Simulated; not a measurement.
# C4H4F2: reading failed and doubtful runs

3 inputs were typed for C4H4F2. Each is run as it stands; the log then has to tell whether the result can be used.

The runs use an electronic-structure code, Gaussian basis; the settings change from run to run.

### 1 The molecule

The geometry comes from an earlier relaxation with PBE0-D4/def2-TZVP; it is a stationary point, not always the lowest conformer.

SMILES `C=C(F)C(=C)F`, 10 atoms, charge 0, spin multiplicity 1.

Atoms are counted from 1 here; the program's logs count them from 0.

Bond lengths: C1–C2 1.324 Å, C1–H7 1.081 Å, C1–H8 1.079 Å, C2–F3 1.338 Å, C2–C4 1.457 Å, C4–C5 1.324 Å, C4–F6 1.338 Å, C5–H9 1.081 Å, C5–H10 1.079 Å. Angles: C2–C1–H7 120.6°, C2–C1–H8 119.7°, H7–C1–H8 119.7°, C1–C2–F3 120.8°, C1–C2–C4 126.4°, F3–C2–C4 112.8°, C2–C4–C5 126.4°, C2–C4–F6 112.8°, C5–C4–F6 120.8°, C4–C5–H9 120.6°, C4–C5–H10 119.7°, H9–C5–H10 119.7°.

### 2 Attempt 1

Input file in.yaml:

```yaml
crystal:
  periodic: [false, false, false]
  atoms:
    - {symbol: C, position_ang: [-0.063420, -1.782438, 0.512548]}
    - {symbol: C, position_ang: [0.396120, -0.569392, 0.248623]}
    - {symbol: F, position_ang: [1.688201, -0.270776, 0.429139]}
    - {symbol: C, position_ang: [-0.379617, 0.559261, -0.247599]}
    - {symbol: C, position_ang: [0.080033, 1.772186, -0.511886]}
    - {symbol: F, position_ang: [-1.671796, 0.260790, -0.427625]}
    - {symbol: H, position_ang: [0.599016, -2.554260, 0.879052]}
    - {symbol: H, position_ang: [-1.109016, -2.003243, 0.359943]}
    - {symbol: H, position_ang: [-0.582244, 2.543910, -0.878880]}
    - {symbol: H, position_ang: [1.125822, 1.992661, -0.360117]}
basis:
  gaussian: {orbitals: def2-TZVPP}
magnetization: {spin_polarized: true, initial_magnetization: 3}
hamiltonian: {xc: {name: BHLYP}}
output: {forces: true}
```

Command:

```
$ dft run in.yaml --threads 4 --pin off --events-out ev --progress --plain --max-ram 10444MiB
```

What it wrote:

```text
Error: a molecule whose nuclei and cores have a total charge of 46 cannot have a net charge of 0 together with 3 unpaired electrons
```

It took 0.05 s on 4 threads of Intel Xeon Platinum 8488C, shared host.

What is wrong: The program refused the input. The number of unpaired electrons doesn't fit the electron count. Cure: make charge and initial_magnetization agree: an even electron count takes an even number of unpaired electrons.

### 3 Attempt 2

Input file in.yaml:

```yaml
crystal:
  periodic: [false, false, false]
  atoms:
    - {symbol: C, position_ang: [-0.063420, -1.782438, 0.512548]}
    - {symbol: C, position_ang: [0.396120, -0.569392, 0.248623]}
    - {symbol: F, position_ang: [1.688201, -0.270776, 0.429139]}
    - {symbol: C, position_ang: [-0.379617, 0.559261, -0.247599]}
    - {symbol: C, position_ang: [0.080033, 1.772186, -0.511886]}
    - {symbol: F, position_ang: [-1.671796, 0.260790, -0.427625]}
    - {symbol: H, position_ang: [0.599016, -2.554260, 0.879052]}
    - {symbol: H, position_ang: [-1.109016, -2.003243, 0.359943]}
    - {symbol: H, position_ang: [-0.582244, 2.543910, -0.878880]}
    - {symbol: H, position_ang: [1.125822, 1.992661, -0.360117]}
basis:
  gaussian: {orbitals: "6-31G*"}
hamiltonian: {xc: {name: PBE1PBE}}
output: {forces: true}
```

Launched as before.

What it wrote:

```text
Error: YAML parse error: error: line 16 column 19: hamiltonian.xc: no functional is named "PBE1PBE"; the names, which are not case-sensitive, are SVWN5, SPW92, PBE, PBE0, PBEsol, revPBE, revPBE0, RPBE, rPW86-PBE, HSE06, wPBEh, LC-wPBE, HISS, HF, BLYP, B3LYP, B3LYP5, BHLYP, CAM-B3LYP, r2SCAN, r2SCANh, r2SCAN0, r2SCAN50, B97, wB97, wB97X, wB97X-V, B97M-V, wB97M-V, B2PLYP, B2GP-PLYP, PBE0-DH, PBE-QIDH
  --> <input>:16:19
   |
14 | basis:
15 |   gaussian: {orbitals: "6-31G*"}
16 | hamiltonian: {xc: {name: PBE1PBE}}
   |                   ^ hamiltonian.xc: no functional is named "PBE1PBE"; the names, which are not case-sensitive, are SVWN5, SPW92, PBE, PBE0, PBEsol, revPBE, revPBE0, RPBE, rPW86-PBE, HSE06, wPBEh, LC-wPBE, HISS, HF, BLYP, B3LYP, B3LYP5, BHLYP, CAM-B3LYP, r2SCAN, r2SCANh, r2SCAN0, r2SCAN50, B97, wB97, wB97X, wB97X-V, B97M-V, wB97M-V, B2PLYP, B2GP-PLYP, PBE0-DH, PBE-QIDH
17 | output: {forces: true}
   |
```

It took 0.05 s on 4 threads of Intel Xeon Platinum 8488C, shared host.

Diagnosis: The program refused the input. The method's name isn't one that the program takes here. 

### 4 Attempt 3

Input file in.yaml:

```yaml
crystal:
  periodic: [false, false, false]
  atoms:
    - {symbol: C, position_ang: [-0.063420, -1.782438, 0.512548]}
    - {symbol: C, position_ang: [0.396120, -0.569392, 0.248623]}
    - {symbol: F, position_ang: [1.688201, -0.270776, 0.429139]}
    - {symbol: C, position_ang: [-0.379617, 0.559261, -0.247599]}
    - {symbol: C, position_ang: [0.080033, 1.772186, -0.511886]}
    - {symbol: F, position_ang: [0.899016, -2.554260, 0.929052]}
    - {symbol: H, position_ang: [0.599016, -2.554260, 0.879052]}
    - {symbol: H, position_ang: [-1.109016, -2.003243, 0.359943]}
    - {symbol: H, position_ang: [-0.582244, 2.543910, -0.878880]}
    - {symbol: H, position_ang: [1.125822, 1.992661, -0.360117]}
basis:
  gaussian: {orbitals: def2-mTZVP}
hamiltonian: {xc: {name: PBEsol}, dispersion: d4}
output: {forces: true}
```

Launched as before.

What it wrote, cut to the lines that bear on the results:

```text
Functional definition: PBEsol
  name "PBEsol"
  cite "Perdew et al., Phys. Rev. Lett. 100, 136406 (2008) doi:10.1103/PhysRevLett.100.136406"
  cite "Perdew, Burke & Ernzerhof, Phys. Rev. Lett. 77, 3865 (1996) doi:10.1103/PhysRevLett.77.3865"
  parent pbesol
[...]
1198 factors; their error is unknown
[...]
a density is far from that of the atoms, so the factors are made again for it
1161 factors; integrals over basis functions are off by at most 9.9e-4 eV
mean field -9492.32635148 eV, -348.8365592868 hartree, gradient 3.7e-5 eV, S^2 0.000000; 0 other end points of the search recorded, 0 dependent functions left out
[...]
reference -9492.32638995 eV, -348.8365607008 hartree; 23, 23 occupied and 103, 103 virtual orbitals, 1161 factors
Total energy: -9492.38241586 eV, -348.8386196151 hartree
Atom 0 at    -0.063420    -1.782438     0.512548 Å, force   -12.239985    17.633742    -7.738139 eV/Å
Atom 1 at     0.396120    -0.569392     0.248623 Å, force    -2.360854     4.873006    -1.954327 eV/Å
Atom 2 at     1.688201    -0.270776     0.429139 Å, force     2.459510    -0.899119     0.802927 eV/Å
Atom 3 at    -0.379617     0.559261    -0.247599 Å, force    -0.164851    -3.619686     1.059318 eV/Å
Atom 4 at     0.080033     1.772186    -0.511886 Å, force    -0.551320    -0.448985     0.012986 eV/Å
Atom 5 at     0.899016    -2.554260     0.929052 Å, force   834.518019    -2.232941   139.610428 eV/Å
Atom 6 at     0.599016    -2.554260     0.879052 Å, force  -821.599840   -15.224233  -131.743452 eV/Å
Atom 7 at    -1.109016    -2.003243     0.359943 Å, force    -0.692309    -1.160346     0.147296 eV/Å
Atom 8 at    -0.582244     2.543910    -0.878880 Å, force    -0.150561     0.593752    -0.187148 eV/Å
Atom 9 at     1.125822     1.992661    -0.360117 Å, force     0.782193     0.484808    -0.009889 eV/Å
Dipole moment:     0.205382    -0.886233     0.301395 e Å
```

It took 1.9 s on 4 threads of Intel Xeon Platinum 8488C, shared host.

What is wrong: It ended without an error, which proves nothing about the input. One atom was put on top of another. The shortest distance is 0.30 Å (F6–H7), against 1.08 Å in the relaxed molecule. Its energy is no property of the relaxed molecule. Fix: restore the atom's position.

### 5 How the tries ended

```csv
attempt,level,ended,cause,time
1,BHLYP/def2-TZVPP,refused,the number of unpaired electrons doesn't fit the electron count,0.05 s
2,PBE1PBE/6-31G*,refused,the method's name isn't one that the program takes here,0.05 s
3,PBEsol/def2-mTZVP,converged,one atom was put on top of another,1.9 s
```

2 refused, 1 converged. A refusal costs no computing time. The dangerous case is the input that converges on a wrong geometry, charge, spin, basis or grid: often only a look at the input shows it.
